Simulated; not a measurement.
**MgNH (triplet): one geometry, many settings at scale of all distances = 1.510**

Aim: run MgNH (triplet) at one geometry under a spread of methods and options, and see what each costs and gives.

Computed with an electronic-structure code, Gaussian basis. Level: the settings change from run to run.

22 further runs of the same task are left out: 8 for a known fault of the program, 10 that didn't finish, 4 set aside as unsound or not needed. Runs told in other sessions of the task aren't counted.

## 1. The geometry

The geometry derives from a PBE0/def2-TZVP stationary point (not a proven minimum). All distances are scaled together.

3 atoms, charge 0, spin multiplicity 3.

Atoms are counted from 1 here; the program's logs count them from 0.

No contacts short enough for the rule that draws bonds.

## 2. CCSD(T)/6-31G

in.yaml

```yaml
crystal:
  periodic: [false, false, false]
  atoms:
    - {symbol: N, position_ang: [0.000000, 0.000000, 0.438252]}
    - {symbol: Mg, position_ang: [0.000000, 0.000000, -2.403115]}
    - {symbol: H, position_ang: [0.000000, 0.000000, 1.964862]}
basis:
  gaussian: {orbitals: 6-31G}
magnetization: {spin_polarized: true, initial_magnetization: 2}
hamiltonian: {xc: {name: B3LYP}}
correlation: {method: ccsd_t, electrons: outside_noble_gas}
```

Launch:

```
$ dft run in.yaml --threads 1 --pin off --events-out ev --progress --plain --max-ram 2393MiB
```

Log:

```text
Functional definition: B3LYP
  name "B3LYP"
  cite "Stephens, Devlin, Chabalowski & Frisch, J. Phys. Chem. 98, 11623 (1994) doi:10.1021/j100096a001"
  cite "Becke, Phys. Rev. A 38, 3098 (1988) doi:10.1103/PhysRevA.38.3098"
  cite "Lee, Yang & Parr, Phys. Rev. B 37, 785 (1988) doi:10.1103/PhysRevB.37.785"
  cite "Vosko, Wilk & Nusair, Can. J. Phys. 58, 1200 (1980) doi:10.1139/p80-159"
  parameter a0 = 0.2
  parameter ax = 0.72
  parameter ac = 0.81
  exchange = (1 - a0 - ax)*slater_x + ax*b88_x + a0*exact_x
  correlation = (1 - ac)*vwn_rpa_c + ac*lyp_c
296 factors; integrals over basis functions are off by at most 2.6e-4 eV
mean field evaluation 1: about -6936.8226 eV, gradient 3.3e1 eV
mean field evaluation 2: about -6936.8277 eV, gradient 3.3e1 eV
mean field evaluation 4: about -6941.8102 eV, gradient 1.2e1 eV
mean field evaluation 8: about -6944.6911 eV, gradient 7.8e0 eV
mean field evaluation 16: about -6945.2058 eV, gradient 1.5e-2 eV
mean field evaluation 32: about -6943.6138 eV, gradient 1.3e-3 eV
mean field evaluation 64: about -6944.1420 eV, gradient 4.3e0 eV
mean field evaluation 96: about -6875.8580 eV, gradient 3.9e1 eV
mean field -6945.20581934 eV, -255.2316062310 hartree, gradient 9.3e-6 eV, S^2 2.047736; 7 other end points of the search recorded, 0 dependent functions left out
6 core orbitals not correlated: weight in the atoms' cores, before any rotation towards them, 1.000 or more for the frozen orbitals, at most 0.000 for the correlated occupied ones
reference -6924.09620687 eV, -254.4558422815 hartree; 5, 3 occupied and 13, 15 virtual orbitals, 296 factors
second order -2.51511910 eV of doubles, -0.19098415 eV of singles
cycle   1  -3.13884695 eV  change   -4.3e-1 eV  update   8.9e-2
cycle   2  -3.42470303 eV  change   -2.9e-1 eV  update   4.5e-2
cycle   3  -3.48864841 eV  change   -6.4e-2 eV  update   1.8e-2
cycle   4  -3.50142714 eV  change   -1.3e-2 eV  update   1.0e-2
cycle   5  -3.51849021 eV  change   -1.7e-2 eV  update   7.2e-3
cycle   6  -3.52914931 eV  change   -1.1e-2 eV  update   4.5e-3
cycle   7  -3.53038391 eV  change   -1.2e-3 eV  update   2.0e-3
cycle   8  -3.53200172 eV  change   -1.6e-3 eV  update   8.1e-4
cycle   9  -3.53192738 eV  change    7.4e-5 eV  update   4.4e-4
cycle  10  -3.53193545 eV  change   -8.1e-6 eV  update   2.7e-4
cycle  11  -3.53195512 eV  change   -2.0e-5 eV  update   1.8e-4
cycle  12  -3.53206704 eV  change   -1.1e-4 eV  update   1.0e-4
cycle  13  -3.53206540 eV  change    1.6e-6 eV  update   5.0e-5
cycle  14  -3.53202998 eV  change    3.5e-5 eV  update   2.1e-5
cycle  15  -3.53202617 eV  change    3.8e-6 eV  update   1.0e-5
cycle  16  -3.53202969 eV  change   -3.5e-6 eV  update   4.4e-6
perturbative correction -0.05887836 eV, -0.0021637399 hartree
Total energy: -6927.68711492 eV, -254.5878057183 hartree
```

Wall time 2.3 s (1 thread of INTEL XEON PLATINUM 8581C at 2.10GHz, shared host).

From the report: ⟨S²⟩ of the determinant 2.048 (pure triplet: 2.00); correlation -3.5909 eV; T1 0.029; largest double amplitude 0.12. The orbitals are Kohn-Sham ones, so correlation energy and T1 don't compare with those on Hartree-Fock orbitals.

## 3. CCSD(T) on ROHF/def2-SVP

in.yaml

```yaml
crystal:
  periodic: [false, false, false]
  atoms:
    - {symbol: N, position_ang: [0.000000, 0.000000, 0.438252]}
    - {symbol: Mg, position_ang: [0.000000, 0.000000, -2.403115]}
    - {symbol: H, position_ang: [0.000000, 0.000000, 1.964862]}
basis:
  gaussian: {orbitals: def2-SVP}
magnetization: {spin_polarized: false, initial_magnetization: 2}
correlation: {method: ccsd_t, electrons: all}
output: {forces: true}
```

Same command.

Log:

```text
Functional definition: HF
  name "HF"
  cite "Fock, Z. Phys. 61, 126 (1930) doi:10.1007/BF01340294"
  parent pbe
  exchange = exact_x
  correlation = 0
338 factors; integrals over basis functions are off by at most 1.0e-3 eV
mean field evaluation 1: about -6916.7450 eV, gradient 2.4e1 eV
mean field evaluation 2: about -6916.7652 eV, gradient 2.4e1 eV
mean field evaluation 4: about -6917.9893 eV, gradient 1.7e1 eV
mean field evaluation 8: about -6919.2351 eV, gradient 2.2e0 eV
mean field evaluation 16: about -6919.2788 eV, gradient 8.4e-7 eV
mean field evaluation 32: about -6919.1137 eV, gradient 4.6e0 eV
mean field evaluation 64: about -6916.4641 eV, gradient 3.8e-1 eV
mean field evaluation 96: about -6915.5904 eV, gradient 2.1e-2 eV
mean field evaluation 128: about -6916.4831 eV, gradient 4.2e-1 eV
mean field evaluation 160: about -6914.5414 eV, gradient 9.7e0 eV
mean field evaluation 192: about -6921.3071 eV, gradient 3.6e-1 eV
mean field evaluation 224: about -6919.2788 eV, gradient 3.6e-3 eV
mean field evaluation 256: about -6915.5073 eV, gradient 2.3e-3 eV
mean field evaluation 288: about -6917.6054 eV, gradient 6.2e0 eV
mean field evaluation 320: about -6921.3154 eV, gradient 2.9e-4 eV
mean field evaluation 352: about -6916.3408 eV, gradient 3.1e0 eV
mean field evaluation 384: about -6916.7071 eV, gradient 3.4e0 eV
mean field evaluation 416: about -6916.4553 eV, gradient 2.1e-3 eV
mean field evaluation 448: about -6914.3752 eV, gradient 1.0e0 eV
mean field evaluation 480: about -6916.0318 eV, gradient 9.9e0 eV
mean field evaluation 512: about -6915.5904 eV, gradient 4.2e-3 eV
mean field -6921.31540352 eV, -254.3536496431 hartree, gradient 4.7e-6 eV, S^2 2.000000; 12 other end points of the search recorded, 0 dependent functions left out
mean field evaluation 544: about -6921.8877 eV, gradient 9.9e-1 eV
mean field evaluation 576: about -6921.9815 eV, gradient 2.7e-2 eV
mean field evaluation 608: about -6919.2855 eV, gradient 4.5e-2 eV
mean field evaluation 640: about -6919.5167 eV, gradient 2.5e-1 eV
determinant -6921.31540352 eV, -254.3536496431 hartree, with singles and doubles -6926.56554102 eV, -254.5465886376 hartree
determinant -6919.27884139 eV, -254.2788073654 hartree, with singles and doubles -6924.57041548 eV, -254.4732691264 hartree
determinant -6916.46598379 eV, -254.1754367551 hartree, with singles and doubles -6921.59599831 eV, -254.3639613115 hartree
determinant -6915.59041626 eV, -254.1432602422 hartree, with singles and doubles -6920.96397950 eV, -254.3407350488 hartree
determinant -6915.50734353 eV, -254.1402073757 hartree, with singles and doubles -6920.78080486 eV, -254.3340035050 hartree
reference -6921.31540352 eV, -254.3536496431 hartree; 11, 9 occupied and 26, 28 virtual orbitals, 338 factors
second order -4.05758310 eV of doubles, -0.13102620 eV of singles
cycle   1  -5.25036849 eV  change   -2.3e-4 eV  update   2.4e-3
cycle   2  -5.25162400 eV  change   -1.3e-3 eV  update   1.7e-3
cycle   3  -5.25239730 eV  change   -7.7e-4 eV  update   1.1e-3
cycle   4  -5.25274184 eV  change   -3.4e-4 eV  update   6.0e-4
cycle   5  -5.25360594 eV  change   -8.6e-4 eV  update   4.1e-4
cycle   6  -5.25410425 eV  change   -5.0e-4 eV  update   2.1e-4
cycle   7  -5.25391580 eV  change    1.9e-4 eV  update   9.8e-5
cycle   8  -5.25374477 eV  change    1.7e-4 eV  update   3.7e-5
cycle   9  -5.25373012 eV  change    1.5e-5 eV  update   1.5e-5
cycle  10  -5.25373452 eV  change   -4.4e-6 eV  update   1.0e-5
cycle  11  -5.25374815 eV  change   -1.4e-5 eV  update   6.2e-6
cycle  12  -5.25374885 eV  change   -7.0e-7 eV  update   3.4e-6
cycle  13  -5.25374741 eV  change    1.4e-6 eV  update   1.7e-6
cycle  14  -5.25374639 eV  change    1.0e-6 eV  update   8.6e-7
perturbative correction -0.12967422 eV, -0.0047654397 hartree
the calculation of the forces begins
Total energy: -6926.69882413 eV, -254.5514867015 hartree
Atom 0 at     0.000000     0.000000     0.438252 Å, force    -0.000000    -0.000000     4.063370 eV/Å
Atom 1 at     0.000000     0.000000    -2.403115 Å, force    -0.000000    -0.000000    -0.166114 eV/Å
Atom 2 at     0.000000     0.000000     1.964862 Å, force    -0.000000    -0.000000    -3.897255 eV/Å
Dipole moment:     0.000000     0.000000     0.490545 e Å
```

Run time: 7 s. Hardware: 1 thread of INTEL XEON PLATINUM 8581C at 2.10GHz, shared host.

From the report: correlation -5.3834 eV; T1 0.022; largest double amplitude 0.13.

## 4. CCSDT(Q)/B/6-31G

Edit in.yaml of step 3 so:

```diff
@@ -7,5 +7,8 @@
 basis:
-  gaussian: {orbitals: def2-SVP}
+  gaussian: {orbitals: 6-31G}
 magnetization: {spin_polarized: false, initial_magnetization: 2}
-correlation: {method: ccsd_t, electrons: all}
+hamiltonian: {xc: {name: B3LYP}}
+correlation: {method: ccsdt_q_b, electrons: outside_noble_gas}
+accuracy: high
+scf: {lower_state_search: off}
 output: {forces: true}
```

Launched as before.

Log:

```text
Functional definition: B3LYP
  name "B3LYP"
  cite "Stephens, Devlin, Chabalowski & Frisch, J. Phys. Chem. 98, 11623 (1994) doi:10.1021/j100096a001"
  cite "Becke, Phys. Rev. A 38, 3098 (1988) doi:10.1103/PhysRevA.38.3098"
  cite "Lee, Yang & Parr, Phys. Rev. B 37, 785 (1988) doi:10.1103/PhysRevB.37.785"
  cite "Vosko, Wilk & Nusair, Can. J. Phys. 58, 1200 (1980) doi:10.1139/p80-159"
  parameter a0 = 0.2
  parameter ax = 0.72
  parameter ac = 0.81
  exchange = (1 - a0 - ax)*slater_x + ax*b88_x + a0*exact_x
  correlation = (1 - ac)*vwn_rpa_c + ac*lyp_c
these checks for a lower state are left out or cut short: starts, cluster_reference, orbital_swaps, neighbouring_geometries, increment
517 factors; integrals over basis functions are off by at most 4.0e-9 eV
mean field evaluation 1: about -6937.0100 eV, gradient 4.4e1 eV
mean field evaluation 2: about -6937.0136 eV, gradient 4.4e1 eV
mean field evaluation 4: about -6941.9365 eV, gradient 1.5e1 eV
mean field evaluation 8: about -6944.0518 eV, gradient 1.4e1 eV
mean field evaluation 16: about -6945.1176 eV, gradient 1.6e-3 eV
mean field -6945.11759720 eV, -255.2283641274 hartree, gradient 3.4e-8 eV, S^2 2.000000; 0 other end points of the search recorded, 0 dependent functions left out
6 core orbitals not correlated: weight in the atoms' cores, before any rotation towards them, 1.000 or more for the frozen orbitals, at most 0.000 for the correlated occupied ones
reference -6923.81577442 eV, -254.4455365791 hartree; 5, 3 occupied and 13, 15 virtual orbitals, 517 factors
second order -2.63678342 eV of doubles, -0.21813450 eV of singles
cycle   1  -3.34265492 eV  change   -4.9e-1 eV  update   9.9e-2
cycle   2  -3.71622935 eV  change   -3.7e-1 eV  update   5.6e-2
cycle   3  -3.84101517 eV  change   -1.2e-1 eV  update   2.9e-2
cycle   4  -3.85116507 eV  change   -1.0e-2 eV  update   1.3e-2
cycle   5  -3.86928929 eV  change   -1.8e-2 eV  update   7.3e-3
cycle   6  -3.87701910 eV  change   -7.7e-3 eV  update   4.6e-3
cycle   7  -3.87627974 eV  change    7.4e-4 eV  update   3.2e-3
cycle   8  -3.88071147 eV  change   -4.4e-3 eV  update   2.4e-3
cycle   9  -3.88443932 eV  change   -3.7e-3 eV  update   1.3e-3
cycle  10  -3.88392506 eV  change    5.1e-4 eV  update   6.2e-4
cycle  11  -3.88445346 eV  change   -5.3e-4 eV  update   3.6e-4
cycle  12  -3.88441716 eV  change    3.6e-5 eV  update   2.6e-4
cycle  13  -3.88455615 eV  change   -1.4e-4 eV  update   1.8e-4
cycle  14  -3.88457107 eV  change   -1.5e-5 eV  update   1.2e-4
cycle  15  -3.88452088 eV  change    5.0e-5 eV  update   7.8e-5
cycle  16  -3.88448223 eV  change    3.9e-5 eV  update   4.4e-5
cycle  17  -3.88448663 eV  change   -4.4e-6 eV  update   2.5e-5
cycle  18  -3.88449125 eV  change   -4.6e-6 eV  update   1.4e-5
cycle  19  -3.88450046 eV  change   -9.2e-6 eV  update   8.8e-6
cycle  20  -3.88450708 eV  change   -6.6e-6 eV  update   6.0e-6
cycle  21  -3.88450818 eV  change   -1.1e-6 eV  update   3.8e-6
cycle  22  -3.88450888 eV  change   -6.9e-7 eV  update   2.2e-6
cycle  23  -3.88450974 eV  change   -8.6e-7 eV  update   1.4e-6
cycle  24  -3.88451068 eV  change   -9.4e-7 eV  update   9.3e-7
cycle  25  -3.88451127 eV  change   -5.9e-7 eV  update   6.5e-7
cycle  26  -3.88451169 eV  change   -4.2e-7 eV  update   4.5e-7
cycle  27  -3.88451173 eV  change   -4.6e-8 eV  update   3.6e-7
cycle  28  -3.88451169 eV  change    4.6e-8 eV  update   2.6e-7
cycle  29  -3.88451176 eV  change   -6.9e-8 eV  update   1.7e-7
cycle  30  -3.88451170 eV  change    5.2e-8 eV  update   1.0e-7
cycle  31  -3.88451176 eV  change   -5.4e-8 eV  update   6.7e-8
cycle  32  -3.88451180 eV  change   -3.7e-8 eV  update   5.0e-8
cycle  33  -3.88451183 eV  change   -3.0e-8 eV  update   4.2e-8
cycle  34  -3.88451185 eV  change   -2.6e-8 eV  update   3.1e-8
cycle  35  -3.88451186 eV  change   -1.2e-8 eV  update   2.1e-8
cycle  36  -3.88451186 eV  change   7.7e-10 eV  update   1.3e-8
cycle  37  -3.88451185 eV  change    9.7e-9 eV  update   7.7e-9
cycle  38  -3.88451185 eV  change    5.7e-9 eV  update   4.0e-9
cycle  39  -3.88451185 eV  change    2.2e-9 eV  update   2.2e-9
cycle  40  -3.88451185 eV  change   8.5e-10 eV  update   1.4e-9
cycle  41  -3.88451184 eV  change   7.2e-10 eV  update  8.3e-10
cycle  42  -3.88451184 eV  change   5.6e-10 eV  update  4.2e-10
cycle  43  -3.88451184 eV  change   3.8e-10 eV  update  2.2e-10
perturbative correction -0.00666367 eV, -0.0002448853 hartree
the calculation of the forces begins
Total energy: -6927.70694993 eV, -254.5885346416 hartree
Atom 0 at     0.000000     0.000000     0.438252 Å, force     0.000000     0.000000     3.293623 eV/Å
Atom 1 at     0.000000     0.000000    -2.403115 Å, force     0.000000    -0.000000    -0.242846 eV/Å
Atom 2 at     0.000000     0.000000     1.964862 Å, force    -0.000000    -0.000000    -3.050777 eV/Å
Dipole moment:     0.000000     0.000000     0.435669 e Å
Checks for a lower state left out: starts, cluster_reference, orbital_swaps, neighbouring_geometries, increment
```

Run time: 14 s. Hardware: 1 thread of INTEL XEON PLATINUM 8581C at 2.10GHz, shared host.

From the report: correlation -3.8912 eV; T1 0.044; largest double amplitude 0.12. The orbitals are Kohn-Sham ones, so correlation energy and T1 don't compare with those on Hartree-Fock orbitals.

## 5. CCSDT(Q)/B on ROHF/6-31G

Edit in.yaml of step 4 so:

```diff
@@ -9,6 +9,2 @@
 magnetization: {spin_polarized: false, initial_magnetization: 2}
-hamiltonian: {xc: {name: B3LYP}}
-correlation: {method: ccsdt_q_b, electrons: outside_noble_gas}
-accuracy: high
-scf: {lower_state_search: off}
-output: {forces: true}
+correlation: {method: ccsdt_q_b, electrons: all, diis_vectors: 4}
```

Same command.

Log:

```text
Functional definition: HF
  name "HF"
  cite "Fock, Z. Phys. 61, 126 (1930) doi:10.1007/BF01340294"
  parent pbe
  exchange = exact_x
  correlation = 0
500 factors; integrals over basis functions are off by at most 1.7e-7 eV
mean field evaluation 1: about -6919.3845 eV, gradient 2.4e1 eV
mean field evaluation 2: about -6919.4004 eV, gradient 2.4e1 eV
mean field evaluation 4: about -6920.5994 eV, gradient 1.8e1 eV
mean field evaluation 8: about -6921.4820 eV, gradient 3.7e0 eV
mean field evaluation 16: about -6921.8561 eV, gradient 1.1e-1 eV
mean field evaluation 32: about -6921.8478 eV, gradient 9.3e-1 eV
mean field evaluation 64: about -6921.8564 eV, gradient 8.0e-7 eV
mean field evaluation 96: about -6917.9757 eV, gradient 9.4e-3 eV
mean field evaluation 128: about -6917.9834 eV, gradient 9.9e-1 eV
mean field evaluation 160: about -6921.8552 eV, gradient 2.9e-1 eV
mean field evaluation 192: about -6921.5532 eV, gradient 4.6e0 eV
mean field evaluation 224: about -6917.9613 eV, gradient 9.0e-1 eV
mean field evaluation 256: about -6910.5091 eV, gradient 8.2e0 eV
mean field evaluation 288: about -6924.0680 eV, gradient 2.7e-2 eV
mean field evaluation 320: about -6919.5172 eV, gradient 1.3e0 eV
mean field evaluation 352: about -6919.0974 eV, gradient 2.6e0 eV
mean field evaluation 384: about -6919.1769 eV, gradient 2.9e-1 eV
mean field evaluation 416: about -6916.4603 eV, gradient 8.5e0 eV
mean field evaluation 448: about -6919.2655 eV, gradient 5.9e-1 eV
mean field -6924.06795864 eV, -254.4548041783 hartree, gradient 4.0e-6 eV, S^2 2.000000; 10 other end points of the search recorded, 0 dependent functions left out
mean field evaluation 480: about -6924.3605 eV, gradient 1.7e0 eV
mean field evaluation 512: about -6924.7508 eV, gradient 4.4e-1 eV
mean field evaluation 544: about -6924.7808 eV, gradient 9.7e-2 eV
determinant -6924.06795864 eV, -254.4548041783 hartree, with singles and doubles -6927.77539136 eV, -254.5910498175 hartree
determinant -6921.85635265 eV, -254.3735291570 hartree, with singles and doubles -6925.53039700 eV, -254.5085477967 hartree
determinant -6919.53262742 eV, -254.2881338301 hartree, with singles and doubles -6922.79577170 eV, -254.4080521703 hartree
determinant -6917.97573289 eV, -254.2309190113 hartree, with singles and doubles -6921.76898900 eV, -254.3703186022 hartree
determinant -6917.86936340 eV, -254.2270100047 hartree, with singles and doubles -6921.54284040 eV, -254.3620077945 hartree
reference -6924.06795864 eV, -254.4548041783 hartree; 11, 9 occupied and 13, 15 virtual orbitals, 500 factors
second order -2.59307875 eV of doubles, -0.06421130 eV of singles
cycle   1  -3.22641025 eV  change   -5.7e-1 eV  update   9.8e-2
cycle   2  -3.71069009 eV  change   -4.8e-1 eV  update   5.2e-2
cycle   3  -3.74000326 eV  change   -2.9e-2 eV  update   1.9e-2
cycle   4  -3.75440763 eV  change   -1.4e-2 eV  update   1.2e-2
cycle   5  -3.77257800 eV  change   -1.8e-2 eV  update   7.0e-3
cycle   6  -3.77456324 eV  change   -2.0e-3 eV  update   4.4e-3
cycle   7  -3.77671176 eV  change   -2.1e-3 eV  update   3.3e-3
cycle   8  -3.77842993 eV  change   -1.7e-3 eV  update   2.4e-3
cycle   9  -3.78190080 eV  change   -3.5e-3 eV  update   1.7e-3
cycle  10  -3.78399311 eV  change   -2.1e-3 eV  update   9.4e-4
cycle  11  -3.78503769 eV  change   -1.0e-3 eV  update   5.3e-4
cycle  12  -3.78570921 eV  change   -6.7e-4 eV  update   3.7e-4
cycle  13  -3.78607418 eV  change   -3.6e-4 eV  update   2.6e-4
cycle  14  -3.78612832 eV  change   -5.4e-5 eV  update   1.9e-4
cycle  15  -3.78608834 eV  change    4.0e-5 eV  update   1.4e-4
cycle  16  -3.78606648 eV  change    2.2e-5 eV  update   1.1e-4
cycle  17  -3.78605605 eV  change    1.0e-5 eV  update   8.8e-5
cycle  18  -3.78608050 eV  change   -2.4e-5 eV  update   6.6e-5
cycle  19  -3.78612790 eV  change   -4.7e-5 eV  update   4.5e-5
cycle  20  -3.78618080 eV  change   -5.3e-5 eV  update   3.2e-5
cycle  21  -3.78621199 eV  change   -3.1e-5 eV  update   2.2e-5
cycle  22  -3.78622303 eV  change   -1.1e-5 eV  update   1.5e-5
cycle  23  -3.78622677 eV  change   -3.7e-6 eV  update   1.1e-5
cycle  24  -3.78622721 eV  change   -4.4e-7 eV  update   7.6e-6
cycle  25  -3.78622610 eV  change    1.1e-6 eV  update   6.0e-6
cycle  26  -3.78622560 eV  change    5.0e-7 eV  update   4.8e-6
cycle  27  -3.78622619 eV  change   -5.9e-7 eV  update   3.7e-6
cycle  28  -3.78622779 eV  change   -1.6e-6 eV  update   2.9e-6
cycle  29  -3.78622843 eV  change   -6.4e-7 eV  update   2.1e-6
cycle  30  -3.78622904 eV  change   -6.0e-7 eV  update   1.5e-6
cycle  31  -3.78622947 eV  change   -4.3e-7 eV  update   1.1e-6
perturbative correction -0.00663566 eV, -0.0002438560 hartree
Total energy: -6927.86082377 eV, -254.5941894008 hartree
```

It took 17 s on 1 thread of INTEL XEON PLATINUM 8581C at 2.10GHz, shared host; peak memory 0.47 GiB.

From the report: correlation -3.7929 eV; T1 0.023; largest double amplitude 0.12.

## 6. The runs in one table

Where basis and cores are those of an earlier FCI/6-31G run (-6927.7567 eV), and the records show the same count of frozen orbitals and kind of state, the miss against it is given; a blank cell means that this couldn't be shown.

| level | correlated | functions | energy (eV) | from FCI (meV) | time |
| --- | --- | --- | --- | --- | --- |
| CCSD(T)/6-31G (on B3LYP orbitals) | outside noble gas | 24 | -6927.6871 | 69.6 | 2.3 s |
| CCSD(T) on ROHF/def2-SVP | all | 37 | -6926.6988 |  | 7 s |
| CCSDT(Q)/B/6-31G (on B3LYP orbitals) | outside noble gas | 24 | -6927.7069 | 49.8 | 14 s |
| CCSDT(Q)/B on ROHF/6-31G | all | 24 | -6927.8608 |  | 17 s |

## 7. What came out

| quantity | value |
| --- | --- |
| runs | 4 |
| quickest | CCSD(T)/6-31G (on B3LYP orbitals), 2.3 s |
| slowest | CCSDT(Q)/B on ROHF/6-31G, 17 s |

In words: Total energies in different bases, with other cores or another treatment of relativity can't be set against each other. CCSDT(Q)/B on ROHF/6-31G took 7 times as long as CCSD(T)/6-31G (on B3LYP orbitals); the jobs differ in more than the method. Among the correlated runs with a miss given, it spans +50 to +70 meV. Cores frozen from Kohn-Sham orbitals shift the total energy.

Hardware used for the timed runs behind this: one thread of Intel Xeon Platinum 8581C. The machines were shared, and the program was a development build.
